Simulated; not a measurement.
### Question
Ca (fcc (Cu type), Fm-3m) is relaxed with PBEsol in a plane-wave PAW code. What lattice parameters of the conventional cell result?

### Answer
a = 5.455 Å.

Measured, for comparison: a (Å) 5.553 [static lattice; 0 K; as given in Gábor I. Csonka, John P. Perdew, Adrienn Ruzsinszky et al., Physical Review B (2009), arXiv:0903.4037] against 5.455. The calculation is for a static lattice.

Symmetry was held in the PBEsol relaxation.

Potentials: the earlier of the program's two PAW sets. The files were generated under PBE; for other functionals the program regenerates the frozen cores, and for LDA and PBEsol the local potential too.
